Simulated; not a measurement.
# CHOSi (quartet): PBE, r2SCAN, PBE0, B3LYP, wB97M-V over vertical spin and charge gaps, cc-pVTZ, part 2 of 3

Gaussian basis; cc-pVTZ, all electrons in the functionals. Earlier steps stand in the parts before.

**11. r2SCAN, charge 1, quintet**

in.yaml reads:

```yaml
crystal:
  periodic: [false, false, false]
  atoms:
    - {symbol: C, position_ang: [0.000000, 0.333035, 1.722367]}
    - {symbol: O, position_ang: [0.000000, -0.312160, 0.630489]}
    - {symbol: Si, position_ang: [0.000000, -0.015246, -1.042169]}
    - {symbol: H, position_ang: [0.000000, 1.411369, -1.492570]}
basis:
  gaussian: {orbitals: cc-pVTZ}
total_charge: 1
magnetization: {spin_polarized: true, initial_magnetization: 4}
hamiltonian: {xc: {name: r2SCAN}}
output: {forces: true}
```

Command:

```bash
$ dft run in.yaml --threads 2 --pin off --events-out ev --progress --plain --max-ram 24576MiB --backend cuda --devices 0, --max-vram 18GiB
```

What it wrote:

```text
Functional definition: r2SCAN
  name "r2SCAN"
  cite "Furness, Kaplan, Ning, Perdew & Sun, J. Phys. Chem. Lett. 11, 8208 (2020) doi:10.1021/acs.jpclett.0c02405"
  cite "Furness, Kaplan, Ning, Perdew & Sun, J. Phys. Chem. Lett. 11, 9248 (2020) doi:10.1021/acs.jpclett.0c03077"
  parent r2scan
  parameter k0 = 0.174
  parameter k1 = 0.065
  parameter a1 = 4.9479
  exchange = r2scan_x(k0 = k0, k1 = k1, a1 = a1)
  correlation = r2scan_c
666 factors; their error is unknown
mean field evaluation 1: about -10941.1125 eV, gradient 6.7e1 eV
mean field evaluation 2: about -10757.2672 eV, gradient 1.6e2 eV
mean field evaluation 4: about -10956.6940 eV, gradient 2.1e1 eV
mean field evaluation 8: about -10960.4902 eV, gradient 1.3e-1 eV
mean field evaluation 16: about -10960.4612 eV, gradient 6.7e-4 eV
mean field evaluation 32: about -10958.8838 eV, gradient 1.8e0 eV
mean field -10960.46118000 eV, -402.7895190975 hartree, gradient 2.5e-5 eV, S^2 6.033579; 3 other end points of the search recorded, 0 dependent functions left out
the calculation of the forces begins
reference -10960.46119223 eV, -402.7895195470 hartree; 16, 12 occupied and 92, 96 virtual orbitals, 666 factors
Total energy: -10960.46119223 eV, -402.7895195470 hartree
Atom 0 at     0.000000     0.333035     1.722367 Å, force     0.000000     0.145016     0.509703 eV/Å
Atom 1 at     0.000000    -0.312160     0.630489 Å, force    -0.000000     0.170641    -1.331628 eV/Å
Atom 2 at     0.000000    -0.015246    -1.042169 Å, force     0.000000    -0.478592     0.793859 eV/Å
Atom 3 at     0.000000     1.411369    -1.492570 Å, force    -0.000000     0.162936     0.028066 eV/Å
Dipole moment:    -0.000000     0.219051    -0.272360 e Å
```

Run time: 8.5 s. Hardware: 1 × H100 (card shared with other runs) with 2 threads of AMD EPYC 7R13, shared host; peak host memory 0.76 GiB.

From the report: ⟨S²⟩ of the determinant 6.034 (pure quintet: 6.00).

From charge 0, quartet: +239.7 kcal/mol.

**12. PBE0, charge 0, quartet**

Edit in.yaml of step 11 so:

```diff
@@ -9,5 +9,4 @@
   gaussian: {orbitals: cc-pVTZ}
-total_charge: 1
-magnetization: {spin_polarized: true, initial_magnetization: 4}
-hamiltonian: {xc: {name: r2SCAN}}
-output: {forces: true}
+magnetization: {spin_polarized: true, initial_magnetization: 3}
+hamiltonian: {xc: {name: PBE0}}
+output: {forces: true, orbitals: {seedname: orbitals}}
```

Same command.

What it wrote, cut to the lines that bear on the results:

```text
Functional definition: PBE0
  name "PBE0"
  cite "Adamo & Barone, J. Chem. Phys. 110, 6158 (1999) doi:10.1063/1.478522"
  cite "Perdew, Burke & Ernzerhof, Phys. Rev. Lett. 77, 3865 (1996) doi:10.1103/PhysRevLett.77.3865"
  parent pbe
[...]
684 factors; their error is unknown
[...]
mean field -10966.20703352 eV, -403.0006753196 hartree, gradient 1.0e-5 eV, S^2 3.758672; 1 other end points of the search recorded, 0 dependent functions left out
[...]
Total energy: -10966.20705960 eV, -403.0006762783 hartree
Atom 0 at     0.000000     0.333035     1.722367 Å, force     0.000000     0.040373     0.072327 eV/Å
Atom 1 at     0.000000    -0.312160     0.630489 Å, force    -0.000000    -0.079109     0.109315 eV/Å
Atom 2 at     0.000000    -0.015246    -1.042169 Å, force     0.000000    -0.009886    -0.156870 eV/Å
Atom 3 at     0.000000     1.411369    -1.492570 Å, force    -0.000000     0.048622    -0.024773 eV/Å
Dipole moment:    -0.000000    -0.069342    -0.675276 e Å
```

Run time: 11 s. Hardware: 1 × H100 (card shared with other runs) with 2 threads of AMD EPYC 7R13, shared host; peak host memory 0.77 GiB.

From the report: ⟨S²⟩ of the determinant 3.759 (pure quartet: 3.75).

**13. PBE0, charge 0, doublet**

Edit in.yaml of step 12 so:

```diff
@@ -9,3 +9,3 @@
   gaussian: {orbitals: cc-pVTZ}
-magnetization: {spin_polarized: true, initial_magnetization: 3}
+magnetization: {spin_polarized: true, initial_magnetization: 1}
 hamiltonian: {xc: {name: PBE0}}
```

Same command.

What it wrote, cut to the lines that bear on the results:

```text
Functional definition: PBE0
  name "PBE0"
  cite "Adamo & Barone, J. Chem. Phys. 110, 6158 (1999) doi:10.1063/1.478522"
  cite "Perdew, Burke & Ernzerhof, Phys. Rev. Lett. 77, 3865 (1996) doi:10.1103/PhysRevLett.77.3865"
  parent pbe
[...]
684 factors; their error is unknown
[...]
mean field -10967.39221404 eV, -403.0442299005 hartree, gradient 3.7e-6 eV, S^2 0.762327; 2 other end points of the search recorded, 0 dependent functions left out
[...]
Total energy: -10967.39223772 eV, -403.0442307708 hartree
Atom 0 at     0.000000     0.333035     1.722367 Å, force     0.000000    -1.428772    -1.908694 eV/Å
Atom 1 at     0.000000    -0.312160     0.630489 Å, force     0.000000     2.547237     3.685828 eV/Å
Atom 2 at     0.000000    -0.015246    -1.042169 Å, force    -0.000000    -2.314128    -2.850566 eV/Å
Atom 3 at     0.000000     1.411369    -1.492570 Å, force    -0.000000     1.195662     1.073432 eV/Å
Dipole moment:    -0.000000     0.112236    -0.001040 e Å
```

Run time: 7 s. Hardware: 1 × H100 (card shared with other runs) with 2 threads of AMD EPYC 7R13, shared host; peak host memory 0.77 GiB.

From the report: ⟨S²⟩ of the determinant 0.762 (pure doublet: 0.75).

From charge 0, quartet: -27.3 kcal/mol.

**14. PBE0, charge 0, sextet**

Edit in.yaml of step 13 so:

```diff
@@ -9,3 +9,3 @@
   gaussian: {orbitals: cc-pVTZ}
-magnetization: {spin_polarized: true, initial_magnetization: 1}
+magnetization: {spin_polarized: true, initial_magnetization: 5}
 hamiltonian: {xc: {name: PBE0}}
```

The command is unchanged.

What it wrote, cut to the lines that bear on the results:

```text
Functional definition: PBE0
  name "PBE0"
  cite "Adamo & Barone, J. Chem. Phys. 110, 6158 (1999) doi:10.1063/1.478522"
  cite "Perdew, Burke & Ernzerhof, Phys. Rev. Lett. 77, 3865 (1996) doi:10.1103/PhysRevLett.77.3865"
  parent pbe
[...]
684 factors; their error is unknown
[...]
mean field -10962.46692755 eV, -402.8632289606 hartree, gradient 7.8e-5 eV, S^2 8.757152; 0 other end points of the search recorded, 0 dependent functions left out
[...]
Total energy: -10962.46695468 eV, -402.8632299573 hartree
Atom 0 at     0.000000     0.333035     1.722367 Å, force     0.000000     1.811127     2.626382 eV/Å
Atom 1 at     0.000000    -0.312160     0.630489 Å, force    -0.000000    -1.869075    -3.256787 eV/Å
Atom 2 at     0.000000    -0.015246    -1.042169 Å, force     0.000000     0.032831     0.639110 eV/Å
Atom 3 at     0.000000     1.411369    -1.492570 Å, force    -0.000000     0.025116    -0.008705 eV/Å
Dipole moment:    -0.000000     0.053686    -0.267542 e Å
```

Run time: 12 s. Hardware: 1 × H100 (card shared with other runs) with 2 threads of AMD EPYC 7R13, shared host; peak host memory 0.78 GiB.

From the report: ⟨S²⟩ of the determinant 8.757 (pure sextet: 8.75).

From charge 0, quartet: +86.2 kcal/mol.

**15. PBE0, charge 1, triplet**

Edit in.yaml of step 14 so:

```diff
@@ -9,4 +9,5 @@
   gaussian: {orbitals: cc-pVTZ}
-magnetization: {spin_polarized: true, initial_magnetization: 5}
+total_charge: 1
+magnetization: {spin_polarized: true, initial_magnetization: 2}
 hamiltonian: {xc: {name: PBE0}}
-output: {forces: true, orbitals: {seedname: orbitals}}
+output: {orbitals: {seedname: orbitals}}
```

Launched as before.

What it wrote, cut to the lines that bear on the results:

```text
Functional definition: PBE0
  name "PBE0"
  cite "Adamo & Barone, J. Chem. Phys. 110, 6158 (1999) doi:10.1063/1.478522"
  cite "Perdew, Burke & Ernzerhof, Phys. Rev. Lett. 77, 3865 (1996) doi:10.1103/PhysRevLett.77.3865"
  parent pbe
[...]
684 factors; their error is unknown
[...]
mean field -10958.96432848 eV, -402.7345108188 hartree, gradient 4.1e-5 eV, S^2 2.012123; 1 other end points of the search recorded, 0 dependent functions left out
reference -10958.96435258 eV, -402.7345117045 hartree; 15, 13 occupied and 93, 95 virtual orbitals, 684 factors
Total energy: -10958.96435258 eV, -402.7345117045 hartree
```

Run time: 12 s. Hardware: 1 × H100 (card shared with other runs) with 2 threads of AMD EPYC 7R13, shared host; peak host memory 0.77 GiB.

From the report: ⟨S²⟩ of the determinant 2.012 (pure triplet: 2.00).

From charge 0, quartet: +167.0 kcal/mol.

**16. PBE0, charge 1, quintet**

Edit in.yaml of step 15 so:

```diff
@@ -10,4 +10,4 @@
 total_charge: 1
-magnetization: {spin_polarized: true, initial_magnetization: 2}
+magnetization: {spin_polarized: true, initial_magnetization: 4}
 hamiltonian: {xc: {name: PBE0}}
-output: {orbitals: {seedname: orbitals}}
+output: {forces: true, orbitals: {seedname: orbitals}}
```

The command is unchanged.

What it wrote, cut to the lines that bear on the results:

```text
Functional definition: PBE0
  name "PBE0"
  cite "Adamo & Barone, J. Chem. Phys. 110, 6158 (1999) doi:10.1063/1.478522"
  cite "Perdew, Burke & Ernzerhof, Phys. Rev. Lett. 77, 3865 (1996) doi:10.1103/PhysRevLett.77.3865"
  parent pbe
[...]
684 factors; their error is unknown
[...]
mean field -10955.53627203 eV, -402.6085320680 hartree, gradient 4.7e-5 eV, S^2 6.030197; 2 other end points of the search recorded, 0 dependent functions left out
[...]
Total energy: -10955.53629988 eV, -402.6085330914 hartree
Atom 0 at     0.000000     0.333035     1.722367 Å, force     0.000000    -0.090685     0.095123 eV/Å
Atom 1 at     0.000000    -0.312160     0.630489 Å, force    -0.000000     0.445445    -1.065406 eV/Å
Atom 2 at     0.000000    -0.015246    -1.042169 Å, force     0.000000    -0.570195     0.936726 eV/Å
Atom 3 at     0.000000     1.411369    -1.492570 Å, force    -0.000000     0.215435     0.033557 eV/Å
Dipole moment:    -0.000000     0.231821    -0.308025 e Å
```

Wall time 8 s (1 × H100 (card shared with other runs) with 2 threads of AMD EPYC 7R13, shared host); peak host memory 0.77 GiB.

From the report: ⟨S²⟩ of the determinant 6.030 (pure quintet: 6.00).

From charge 0, quartet: +246.1 kcal/mol.

**17. B3LYP, charge 0, quartet**

Edit in.yaml of step 16 so:

```diff
@@ -9,5 +9,3 @@
   gaussian: {orbitals: cc-pVTZ}
-total_charge: 1
-magnetization: {spin_polarized: true, initial_magnetization: 4}
-hamiltonian: {xc: {name: PBE0}}
-output: {forces: true, orbitals: {seedname: orbitals}}
+magnetization: {spin_polarized: true, initial_magnetization: 3}
+hamiltonian: {xc: {name: B3LYP}}
```

Launched as before.

What it wrote, cut to the lines that bear on the results:

```text
Functional definition: B3LYP
  name "B3LYP"
  cite "Stephens, Devlin, Chabalowski & Frisch, J. Phys. Chem. 98, 11623 (1994) doi:10.1021/j100096a001"
  cite "Becke, Phys. Rev. A 38, 3098 (1988) doi:10.1103/PhysRevA.38.3098"
  cite "Lee, Yang & Parr, Phys. Rev. B 37, 785 (1988) doi:10.1103/PhysRevB.37.785"
  cite "Vosko, Wilk & Nusair, Can. J. Phys. 58, 1200 (1980) doi:10.1139/p80-159"
[...]
675 factors; their error is unknown
[...]
mean field -10973.57096420 eV, -403.2712947809 hartree, gradient 1.2e-5 eV, S^2 3.757116; 1 other end points of the search recorded, 0 dependent functions left out
reference -10973.57117874 eV, -403.2713026648 hartree; 16, 13 occupied and 92, 95 virtual orbitals, 675 factors
Total energy: -10973.57117874 eV, -403.2713026648 hartree
```

It took 8.5 s on 1 × H100 (card shared with other runs) with 2 threads of AMD EPYC 7R13, shared host; peak host memory 0.76 GiB.

From the report: ⟨S²⟩ of the determinant 3.757 (pure quartet: 3.75).

**18. B3LYP, charge 0, doublet**

Edit in.yaml of step 17 so:

```diff
@@ -9,3 +9,3 @@
   gaussian: {orbitals: cc-pVTZ}
-magnetization: {spin_polarized: true, initial_magnetization: 3}
+magnetization: {spin_polarized: true, initial_magnetization: 1}
 hamiltonian: {xc: {name: B3LYP}}
```

Same command.

What it wrote, cut to the lines that bear on the results:

```text
Functional definition: B3LYP
  name "B3LYP"
  cite "Stephens, Devlin, Chabalowski & Frisch, J. Phys. Chem. 98, 11623 (1994) doi:10.1021/j100096a001"
  cite "Becke, Phys. Rev. A 38, 3098 (1988) doi:10.1103/PhysRevA.38.3098"
  cite "Lee, Yang & Parr, Phys. Rev. B 37, 785 (1988) doi:10.1103/PhysRevB.37.785"
  cite "Vosko, Wilk & Nusair, Can. J. Phys. 58, 1200 (1980) doi:10.1139/p80-159"
[...]
675 factors; their error is unknown
[...]
mean field -10975.00047494 eV, -403.3238283314 hartree, gradient 1.2e-5 eV, S^2 0.758558; 3 other end points of the search recorded, 0 dependent functions left out
reference -10975.00068731 eV, -403.3238361361 hartree; 15, 14 occupied and 93, 94 virtual orbitals, 675 factors
Total energy: -10975.00068731 eV, -403.3238361361 hartree
```

Run time: 8 s. Hardware: 1 × H100 (card shared with other runs) with 2 threads of AMD EPYC 7R13, shared host; peak host memory 0.76 GiB.

From the report: ⟨S²⟩ of the determinant 0.759 (pure doublet: 0.75).

From charge 0, quartet: -33.0 kcal/mol.

**19. B3LYP, charge 0, sextet**

Edit in.yaml of step 18 so:

```diff
@@ -9,3 +9,3 @@
   gaussian: {orbitals: cc-pVTZ}
-magnetization: {spin_polarized: true, initial_magnetization: 1}
+magnetization: {spin_polarized: true, initial_magnetization: 5}
 hamiltonian: {xc: {name: B3LYP}}
```

Launched as before.

What it wrote, cut to the lines that bear on the results:

```text
Functional definition: B3LYP
  name "B3LYP"
  cite "Stephens, Devlin, Chabalowski & Frisch, J. Phys. Chem. 98, 11623 (1994) doi:10.1021/j100096a001"
  cite "Becke, Phys. Rev. A 38, 3098 (1988) doi:10.1103/PhysRevA.38.3098"
  cite "Lee, Yang & Parr, Phys. Rev. B 37, 785 (1988) doi:10.1103/PhysRevB.37.785"
  cite "Vosko, Wilk & Nusair, Can. J. Phys. 58, 1200 (1980) doi:10.1139/p80-159"
[...]
675 factors; their error is unknown
[...]
mean field -10969.46553435 eV, -403.1204230165 hartree, gradient 7.1e-5 eV, S^2 8.756801; 0 other end points of the search recorded, 0 dependent functions left out
reference -10969.46574602 eV, -403.1204307951 hartree; 17, 12 occupied and 91, 96 virtual orbitals, 675 factors
Total energy: -10969.46574602 eV, -403.1204307951 hartree
```

It took 7 s on 1 × H100 (card shared with other runs) with 2 threads of AMD EPYC 7R13, shared host; peak host memory 0.76 GiB.

From the report: ⟨S²⟩ of the determinant 8.757 (pure sextet: 8.75).

From charge 0, quartet: +94.7 kcal/mol.

**20. B3LYP, charge 1, triplet**

Edit in.yaml of step 19 so:

```diff
@@ -9,3 +9,4 @@
   gaussian: {orbitals: cc-pVTZ}
-magnetization: {spin_polarized: true, initial_magnetization: 5}
+total_charge: 1
+magnetization: {spin_polarized: true, initial_magnetization: 2}
 hamiltonian: {xc: {name: B3LYP}}
```

The command is unchanged.

What it wrote, cut to the lines that bear on the results:

```text
Functional definition: B3LYP
  name "B3LYP"
  cite "Stephens, Devlin, Chabalowski & Frisch, J. Phys. Chem. 98, 11623 (1994) doi:10.1021/j100096a001"
  cite "Becke, Phys. Rev. A 38, 3098 (1988) doi:10.1103/PhysRevA.38.3098"
  cite "Lee, Yang & Parr, Phys. Rev. B 37, 785 (1988) doi:10.1103/PhysRevB.37.785"
  cite "Vosko, Wilk & Nusair, Can. J. Phys. 58, 1200 (1980) doi:10.1139/p80-159"
[...]
675 factors; their error is unknown
[...]
mean field -10966.39064776 eV, -403.0074230186 hartree, gradient 2.0e-5 eV, S^2 2.009842; 1 other end points of the search recorded, 0 dependent functions left out
reference -10966.39084795 eV, -403.0074303753 hartree; 15, 13 occupied and 93, 95 virtual orbitals, 675 factors
Total energy: -10966.39084795 eV, -403.0074303753 hartree
```

Run time: 13 s. Hardware: 1 × H100 (card shared with other runs) with 2 threads of AMD EPYC 7R13, shared host; peak host memory 0.76 GiB.

From the report: ⟨S²⟩ of the determinant 2.010 (pure triplet: 2.00).

From charge 0, quartet: +165.6 kcal/mol.

**21. B3LYP, charge 1, quintet**

Edit in.yaml of step 20 so:

```diff
@@ -10,3 +10,3 @@
 total_charge: 1
-magnetization: {spin_polarized: true, initial_magnetization: 2}
+magnetization: {spin_polarized: true, initial_magnetization: 4}
 hamiltonian: {xc: {name: B3LYP}}
```

Same command.

What it wrote, cut to the lines that bear on the results:

```text
Functional definition: B3LYP
  name "B3LYP"
  cite "Stephens, Devlin, Chabalowski & Frisch, J. Phys. Chem. 98, 11623 (1994) doi:10.1021/j100096a001"
  cite "Becke, Phys. Rev. A 38, 3098 (1988) doi:10.1103/PhysRevA.38.3098"
  cite "Lee, Yang & Parr, Phys. Rev. B 37, 785 (1988) doi:10.1103/PhysRevB.37.785"
  cite "Vosko, Wilk & Nusair, Can. J. Phys. 58, 1200 (1980) doi:10.1139/p80-159"
[...]
675 factors; their error is unknown
[...]
mean field -10962.66778746 eV, -402.8706104261 hartree, gradient 3.9e-5 eV, S^2 6.021154; 1 other end points of the search recorded, 0 dependent functions left out
reference -10962.66800413 eV, -402.8706183885 hartree; 16, 12 occupied and 92, 96 virtual orbitals, 675 factors
Total energy: -10962.66800413 eV, -402.8706183885 hartree
```

Run time: 9 s. Hardware: 1 × H100 (card shared with other runs) with 2 threads of AMD EPYC 7R13, shared host; peak host memory 0.76 GiB.

From the report: ⟨S²⟩ of the determinant 6.021 (pure quintet: 6.00).

From charge 0, quartet: +251.4 kcal/mol.

[end of part 2 of 3]
